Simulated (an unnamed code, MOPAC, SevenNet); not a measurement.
**Lattice parameter a of zinc-blende AgI (metastable phase): levels of theory against measurement**

Reference value: 6.499 Å (measured, temperature not stated, no zero-point or thermal correction; as tabulated in Jana et al. (2018), arXiv:1803.03840).

```
level (code)                             value (Å)  difference (%)
---------------------------------------  ---------  --------------
PM7 semi-empirical Hartree-Fock (MOPAC)      6.482           -0.26
SevenNet-0                                   6.649           +2.31
LDA (unnamed code)                                 6.348           -2.32
BLYP (unnamed code)                                6.817           +4.89
PBE (unnamed code)                                 6.628           +1.98
PBEsol (unnamed code)                              6.450           -0.75
PBEsol+SOC (unnamed code)                          6.451           -0.74
PBE-D4 (unnamed code)                              6.493           -0.09
rVV10 (unnamed code)                               6.607           +1.66
HSE06 (unnamed code)                               6.618           +1.83
PBE0 (unnamed code)                                6.613           +1.75
Hartree–Fock (unnamed code)                        7.120           +9.56
```

The reference's temperature isn't stated, so close values are not ranked against it. Off by more than 1.25 %, or 1.75 % on the side where a correction would as a rule narrow the miss (bounds picked here): Hartree–Fock (+9.56 %), BLYP (+4.89 %), LDA (-2.32 %), SevenNet-0 (+2.31 %), PBE (+1.98 %), HSE06 (+1.83 %), PBE0 (+1.75 %), rVV10 (+1.66 %).

The measured value isn't corrected to a static lattice, so vibrations enter the comparison. A static lattice is as a rule a little smaller than the measured one.  PM7 semi-empirical Hartree-Fock (MOPAC): the method was fitted mainly to molecules. PM7 semi-empirical Hartree-Fock (MOPAC): the run uses a supercell at the zone centre in place of a k mesh. BLYP, Hartree–Fock: the cell's volume is over a tenth larger than the measured one, in the same zinc-blende structure. Cutoffs and k meshes differ between the levels. The unnamed code's density-functional and Hartree–Fock values are scalar-relativistic unless marked +SOC, with PAW data made under PBE.

Machine-learned potentials (SevenNet-0) are trained on DFT data: a solid inside that data is no test of them.

Differences are worked out from the printed values.

The unnamed code is an electronic-structure program.
